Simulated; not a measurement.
Results of r²SCAN (PAW) for B20 (FeSi-type) FeSi.

Numerical settings: plane-wave cutoff 600 eV, 8×8×8 k mesh, no spin polarisation, scalar-relativistic PAW data made under PBE.

Computed at the level's own relaxed cell.

Elastic tensor (GPa, Voigt notation, ions relaxed):

```
  446.3   142.5   142.5     0.0     0.0     0.0
  142.5   446.3   142.5     0.0     0.0     0.0
  142.5   142.5   446.3     0.0     0.0     0.0
    0.0     0.0     0.0   179.8     0.0     0.0
    0.0     0.0     0.0     0.0   179.8     0.0
    0.0     0.0     0.0     0.0     0.0   179.8
```

Worked from these constants: the tetragonal shear constant is C′ = (C11 − C12)/2 = 151.9 GPa against C44 = 179.8 GPa, so the tetragonal shear is the softer. The Zener ratio C44/C′ is 1.18 (1 for an isotropic solid), and the Cauchy pressure C12 − C44 is -37.3 GPa. With C11 + 2C12 = 731.3 GPa all three Born conditions hold; they don't test modes at the zone boundary.

Measured, for comparison: elastic constant C11 317 GPa, elastic constant C12 113 GPa, elastic constant C44 125 GPa (temperature not stated, not corrected to a static lattice; as tabulated in S\"ule et al. (2014), arXiv:1401.1310). Computed (rounded) less measured: elastic constant C11 +41 %, elastic constant C44 +44 %.

Computed values are for the static lattice.
